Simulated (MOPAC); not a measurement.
Job for MOPAC: PM7 on CH5N (SMILES CN).

```
PM7 1SCF PRECISE CHARGE=0 THREADS=1
CH5N

C     -0.28235628 1    -0.60096315 1    -0.16686685 1
N      0.25922160 1     0.61472378 1     0.44706474 1
H     -1.03063703 1    -1.03298174 1     0.49794776 1
H      0.51842747 1    -1.33387373 1    -0.27681043 1
H     -0.74243522 1    -0.45189035 1    -1.15176554 1
H     -0.46966179 1     1.30864798 1     0.56599624 1
H      0.96804064 1     1.03219841 1    -0.14408010 1
```

Output:

```
*******************************************************************************
 **                                                                           **
 **                              MOPAC v23.2.5                                **
 **                                                                           **
 *******************************************************************************
 ** MOPAC's Digital Object Identifier: https://doi.org/10.5281/zenodo.6511958 **
 **                                                                           **
 ** Please cite the open-source release paper for use of this MOPAC version:  **
 ** J. E. Moussa and J. J. P. Stewart (2026)                                  **
 ** MOPAC: An open-source semiempirical molecular orbital program             **
 ** J. Open Source Softw., 11(119), 8025, https://doi.org/10.21105/joss.08025 **
 *******************************************************************************

                              PM7 CALCULATION RESULTS

 *******************************************************************************
 *  PM7        - The PM7 Hamiltonian to be used
 *
 *
 *
 *                 CHARGE ON SYSTEM = 0
 *
 *
 *
 *  PRECISE    - TIGHTER CRITERIA TO BE USED
 *  1SCF       - DO 1 SCF AND THEN STOP
 *  THREADS=1  - MULTI-THREADING NOT USED
 *  T=         - A TIME OF 172800.0 SECONDS REQUESTED
 *  DUMP=N     - RESTART FILE WRITTEN EVERY 7200.0 SECONDS REQUESTED
 *******************************************************************************
PM7 1SCF PRECISE CHARGE=0 THREADS=1
 CH5N

   ATOM   CHEMICAL          X               Y               Z
  NUMBER   SYMBOL      (ANGSTROMS)     (ANGSTROMS)     (ANGSTROMS)

     1       C         -0.28235628  *  -0.60096315  *  -0.16686685  *
     2       N          0.25922160  *   0.61472378  *   0.44706474  *
     3       H         -1.03063703  *  -1.03298174  *   0.49794776  *
     4       H          0.51842747  *  -1.33387373  *  -0.27681043  *
     5       H         -0.74243522  *  -0.45189035  *  -1.15176554  *
     6       H         -0.46966179  *   1.30864798  *   0.56599624  *
     7       H          0.96804064  *   1.03219841  *  -0.14408010  *



          CARTESIAN COORDINATES

    NO.       ATOM           X           Y           Z

     1         C         -0.2824     -0.6010     -0.1669
     2         N          0.2592      0.6147      0.4471
     3         H         -1.0306     -1.0330      0.4979
     4         H          0.5184     -1.3339     -0.2768
     5         H         -0.7424     -0.4519     -1.1518
     6         H         -0.4697      1.3086      0.5660
     7         H          0.9680      1.0322     -0.1441

 General Reference for PM7:
 "Optimization of Parameters for Semiempirical Methods VI: More Modifications to the
 NDDO Approximations and Re-optimization of Parameters", J. J. P. Stewart, J. Mol. Mod., 1:32, 19 (2013)
 https://link.springer.com/article/10.1007/s00894-012-1667-x

           Empirical Formula: C H5 N  =     7 atoms



      MOLECULAR POINT GROUP   :   Cs


      RHF CALCULATION, NO. OF DOUBLY OCCUPIED LEVELS = 7


 -------------------------------------------------------------------------------
 PM7 1SCF PRECISE CHARGE=0 THREADS=1
 CH5N



     1SCF WAS SPECIFIED, SO BFGS WAS NOT USED
     SCF FIELD WAS ACHIEVED


                              PM7 CALCULATION
                                                       MOPAC v23.2.5 Linux




          FINAL HEAT OF FORMATION =         -3.14396 KCAL/MOL =     -13.15432 KJ/MOL


          COSMO AREA              =         70.82 SQUARE ANGSTROMS
          COSMO VOLUME            =         51.76 CUBIC ANGSTROMS

          IONIZATION POTENTIAL    =          9.568476 EV
          HOMO LUMO ENERGIES (EV) =         -9.568  3.620
          NO. OF FILLED LEVELS    =          7
          MOLECULAR WEIGHT        =         31.0572         POINT GROUP:  Cs

          MOLECULAR DIMENSIONS (Angstroms)

            Atom       Atom       Distance
            H     7    H     3     2.94481
            H     6    H     4     2.76983
            H     5    N     2     1.72003


          SCF CALCULATIONS        =          1





   ATOM   CHEMICAL          X               Y               Z
  NUMBER   SYMBOL      (ANGSTROMS)     (ANGSTROMS)     (ANGSTROMS)

     1       C         -0.28235628  *  -0.60096315  *  -0.16686685  *
     2       N          0.25922160  *   0.61472378  *   0.44706474  *
     3       H         -1.03063703  *  -1.03298174  *   0.49794776  *
     4       H          0.51842747  *  -1.33387373  *  -0.27681043  *
     5       H         -0.74243522  *  -0.45189035  *  -1.15176554  *
     6       H         -0.46966179  *   1.30864798  *   0.56599624  *
     7       H          0.96804064  *   1.03219841  *  -0.14408010  *

                             CARTESIAN COORDINATES

   1    C       -0.282356280    -0.600963150    -0.166866850
   2    N        0.259221600     0.614723780     0.447064740
   3    H       -1.030637030    -1.032981740     0.497947760
   4    H        0.518427470    -1.333873730    -0.276810430
   5    H       -0.742435220    -0.451890350    -1.151765540
   6    H       -0.469661790     1.308647980     0.565996240
   7    H        0.968040640     1.032198410    -0.144080100


           Empirical Formula: C H5 N  =     7 atoms



      MOLECULAR POINT GROUP   :   Cs


                  EIGENVALUES
 -35.36090 -23.79639 -17.03602 -15.59411 -14.21834 -12.76126  -9.56848   3.61976
   5.33266   5.48044   6.06138   6.61757   6.95523


              NET ATOMIC CHARGES AND DIPOLE CONTRIBUTIONS

  ATOM NO.   TYPE          CHARGE      No. of ELECS.   s-Pop       p-Pop
    1          C          -0.276367        4.2764     1.05305     3.22332
    2          N          -0.605273        5.6053     1.64696     3.95831
    3          H           0.147448        0.8526     0.85255
    4          H           0.147250        0.8527     0.85275
    5          H           0.111891        0.8881     0.88811
    6          H           0.237403        0.7626     0.76260
    7          H           0.237648        0.7624     0.76235
 DIPOLE           X         Y         Z       TOTAL
 POINT-CHG.    -0.572    -0.237    -1.059     1.227
 HYBRID        -0.305     0.521    -0.824     1.022
 SUM           -0.876     0.284    -1.883     2.097


          ATOMIC ORBITAL ELECTRON POPULATIONS

     Atom    s        px        py        pz
    1  C   1.05305   1.13647   0.98737   1.09949
    2  N   1.64696   1.25051   1.15721   1.55059
    3  H   0.85255
    4  H   0.85275
    5  H   0.88811
    6  H   0.76260
    7  H   0.76235

 **********************
 *                    *
 * JOB ENDED NORMALLY *
 *                    *
 **********************




 == MOPAC DONE ==
```

The run finished.

Cost: around 0.020 core-seconds (rough).
